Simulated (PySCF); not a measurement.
# HF (hydrogen fluoride) at M06-L/cc-pVTZ

Aim: the energy change on altering one bond length of HF (hydrogen fluoride) at M06-L/cc-pVTZ, from 2 runs. The job is set up through a Python script.

Program for the calculation: PySCF 2.14.0.

4 further runs of the same task are left out: 4 set aside as unsound or not needed.

**Experimental background.**

NIST CCCBDB quotes, for the gas: dipole moment 1.82 D.

The results are compared with them further down.

## 1. The system as given

The species is HF (2 atoms), meant as a singlet with charge 0. As SMILES, `F`. The coordinates come from a PBE0-D4/def2-TZVP relaxation.

Bond lengths: F1–H2 0.920 Å.

## 2. A single-point energy at M06-L/cc-pVTZ

input.py reads:

```python
from pyscf import gto, dft

system = gto.M(
    atom='''
F       -0.390000       0.144600      -0.196400
H        0.390000      -0.144600       0.196400
''',
    verbose=3,
    max_memory=1860,
    basis='cc-pvtz',
)

ks = dft.RKS(system, xc='m06-l')
ks.grids.level = 5
ks.conv_tol = 1e-10
ks.kernel()
if not ks.converged:
    ks = ks.newton().run(ks.mo_coeff, ks.mo_occ)

e_tot = ks.e_tot
print('E = %.10f Eh' % e_tot)
```

Command:

```sh
OMP_NUM_THREADS=1 python input.py
```

The log of the run:

```text
converged SCF energy = -100.46073274595
E = -100.4607327460 Eh
```

Run time: 3.3 s. Hardware: 1 thread of Arm Neoverse V1, shared host; peak memory 0.26 GiB.

## 3. The distorted shape, same level

geometry.xyz reads:

```xyz
2

F     -0.507038     0.187994    -0.255339
H      0.390000    -0.144600     0.196400
```

job.py reads:

```python
from pyscf import gto, dft

mol = gto.M(
    atom='geometry.xyz',
    verbose=3,
    basis='cc-pvtz',
    max_memory=1860,
    charge=0,
)

calc0 = dft.RKS(mol)
calc0.xc = 'm06-l'
calc0.conv_tol = 1e-10
calc0.grids.level = 5
calc0.kernel()
if not calc0.converged:
    calc0 = calc0.newton().run(calc0.mo_coeff, calc0.mo_occ)

energy = calc0.e_tot
print(f'total energy: {energy:.8f} hartree')
```

Command:

```sh
OMP_NUM_THREADS=1 python job.py
```

The log of the run:

```text
converged SCF energy = -100.444934415343
total energy: -100.44493442 hartree
```

Run time: 3.3 s. Hardware: 1 thread of Arm Neoverse V1, shared host; peak memory 0.26 GiB.

## 4. Outcome

Level: M06-L/cc-pVTZ.

| quantity | value |
| --- | --- |
| first shape: total energy | -100.46073 Eh |
| first shape: dipole moment | 1.79 D |
| first shape: HOMO energy | -9.66 eV |
| first shape: LUMO energy | 0.80 eV |
| first shape: HOMO–LUMO gap | 10.46 eV |
| distorted shape: total energy | -100.44493 Eh |
| distorted shape: dipole moment | 2.00 D |
| distorted shape: HOMO energy | -9.33 eV |
| distorted shape: LUMO energy | -0.46 eV |
| distorted shape: HOMO–LUMO gap | 8.88 eV |
| energy change with the F1–H2 bond stretched from 0.920 to 1.058 Å | 0.430 eV |

**Reading.** With the F1–H2 bond stretched from 0.920 to 1.058 Å the energy rises by 0.43 eV (9.9 kcal/mol). The first shape isn't relaxed at this level, so the change isn't measured from a minimum. The measured dipole moment is 1.82 D (NIST CCCBDB); the computed value is 0.03 D (1.5 %) too low.
